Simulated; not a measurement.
# BPHO (quartet): trial inputs and their diagnosis

3 inputs are run for BPHO (quartet) as typed; the log has to tell whether the result can be used and what must change.

Program: an electronic-structure code, Gaussian basis. Level of theory: the settings change from run to run. These are calculated values, not measurements.

25 further runs of the same task are left out: 9 that didn't finish, 16 set aside as unsound or not needed.

### Step 1. The geometry

The geometry is a PBE0/def2-TZVP stationary point (not a proven minimum) of the parent state, kept for this charge and spin.

4 atoms, charge 0, spin multiplicity 4.

Atoms are counted from 1 here; the program's logs count them from 0.

Bond lengths: O1–B2 1.313 Å, O1–H4 0.963 Å, B2–P3 1.737 Å. Angles: B2–O1–H4 117.1°, O1–B2–P3 177.9°.

### Step 2. Attempt 1

Contents of in.yaml:

```yaml
crystal:
  periodic: [false, false, false]
  atoms:
    - {symbol: O, position_ang: [0.000010, -0.253523, 0.967945]}
    - {symbol: B, position_ang: [-0.000021, -0.179739, -0.342663]}
    - {symbol: P, position_ang: [0.000006, -0.144524, -2.078829]}
    - {symbol: H, position_ang: [0.000006, 0.577785, 1.453547]}
basis:
  gaussian: {orbitals: def2-SVP}
magnetization: {spin_polarized: false, initial_magnetization: 3}
hamiltonian: {xc: pbe0}
correlation: {method: sc_nevpt2, electrons: outside_noble_gas, active_space: {window: {electrons: 5, orbitals: 5}}}
scf: {lower_state_search: light}
```

Started as:

```
dft run in.yaml --threads 1 --pin off --events-out ev --progress --plain --max-ram 2393MiB
```

The program printed:

```text
Error: invalid value for `correlation.active_space`: it starts from restricted Hartree–Fock orbitals; set hamiltonian.xc: hf without magnetization.spin_polarized
```

It took 0.03 s on 1 thread of Arm Neoverse V1, shared host.

Diagnosis: The run was refused. An active space is asked on a functional's orbitals. To mend it, start from Hartree-Fock.

### Step 3. Attempt 2

Contents of in.yaml:

```yaml
crystal:
  periodic: [false, false, false]
  atoms:
    - {symbol: O, position_ang: [0.000010, -0.253523, 0.967945]}
    - {symbol: B, position_ang: [-0.000021, -0.179739, -0.342663]}
    - {symbol: P, position_ang: [0.000006, -0.144524, -2.078829]}
    - {symbol: H, position_ang: [0.000006, 0.577785, 1.453547]}
basis:
  gaussian: {orbitals: cc-pVDZ}
magnetization: {spin_polarized: false, initial_magnetization: 3}
correlation: {method: sc_nevpt2, electrons: valence}
output: {forces: true}
```

The command is unchanged.

The program printed:

```text
Error: this correlation method needs an active space: name one as the reference
```

It took 0.03 s on 1 thread of Arm Neoverse V1, shared host.

Diagnosis: The run was refused. This method needs an active space and has none. Fix: add an active_space block.

### Step 4. Attempt 3

Contents of in.yaml:

```yaml
crystal:
  periodic: [false, false, false]
  atoms:
    - {symbol: O, position_ang: [0.000005, -0.134164, 0.512236]}
    - {symbol: B, position_ang: [-0.000011, -0.095118, -0.181337]}
    - {symbol: P, position_ang: [0.000003, -0.076482, -1.100116]}
    - {symbol: H, position_ang: [0.000003, 0.305764, 0.769217]}
basis:
  gaussian: {orbitals: STO-3G}
magnetization: {spin_polarized: true, initial_magnetization: 3}
correlation: {method: ccsd_t, electrons: valence}
```

Launched as before.

The program printed, cut to the lines that bear on the results:

```text
Functional definition: HF
  name "HF"
  cite "Fock, Z. Phys. 61, 126 (1930) doi:10.1007/BF01340294"
  parent pbe
[...]
241 factors; integrals over basis functions are off by at most 9.6e-5 eV
[...]
a density is far from that of the atoms, so the factors are made again for it
270 factors; integrals over basis functions are off by at most 1.7e-5 eV
[...]
mean field -11720.24137564 eV, -430.7109262897 hartree, gradient 1.5e-6 eV, S^2 3.753066; 12 other end points of the search recorded, 0 dependent functions left out
determinant -11720.24137564 eV, -430.7109262897 hartree, with singles and doubles -11721.80857428 eV, -430.7685197777 hartree
determinant -11720.21513453 eV, -430.7099619466 hartree, with singles and doubles -11721.80651112 eV, -430.7684439578 hartree
determinant -11720.03848184 eV, -430.7034700801 hartree, with singles and doubles -11721.74318547 eV, -430.7661167833 hartree
[...]
determinant -11716.90696239 eV, -430.5883888632 hartree, with singles and doubles -11718.44628346 eV, -430.6449578688 hartree
determinant -11720.24137564 eV, -430.7109262897 hartree, with singles and doubles -11721.80880805 eV, -430.7685283684 hartree
determinant -11720.21513453 eV, -430.7099619466 hartree, with singles and doubles -11721.80677390 eV, -430.7684536148 hartree
determinant -11720.03848184 eV, -430.7034700801 hartree, with singles and doubles -11721.74770845 eV, -430.7662829995 hartree
7 core orbitals not correlated: weight in the atoms' cores, before any rotation towards them, 0.998 or more for the frozen orbitals, at most 0.001 for the correlated occupied ones
reference -11720.24137564 eV, -430.7109262897 hartree; 9, 6 occupied and 4, 7 virtual orbitals, 270 factors
second order -1.27465497 eV of doubles, -0.00000000 eV of singles
cycle   1  -1.56743429 eV  change   -1.9e-6 eV  update   4.6e-6
perturbative correction -0.01997771 eV, -0.0007341673 hartree
Total energy: -11721.82878764 eV, -430.7692626048 hartree
```

Run time: 1.3 s. Hardware: 1 thread of Arm Neoverse V1, shared host.

Diagnosis: The run converged, which proves nothing about the input. The coordinates are scaled by the bohr-ångström factor. The shortest distance is 0.51 Å, against 0.96 Å in the geometry of step 1. Its energy belongs to another geometry. Cure: restore the coordinates in ångström.

### Step 5. Summary

```
attempt                  level      ended                                                   cause    time
      1   NEVPT2(5,5)/def2-SVP    refused     an active space is asked on a functional's orbitals  0.03 s
      2    'sc_nevpt2'/cc-pVDZ    refused          this method needs an active space and has none  0.03 s
      3  CCSD(T) on UHF/STO-3G  converged  the coordinates are scaled by the bohr-ångström factor   1.3 s
```

2 refused, 1 converged. The input that converges on a wrong geometry or spin is the dangerous one: no error points at it, so geometry and ⟨S²⟩ have to be checked.
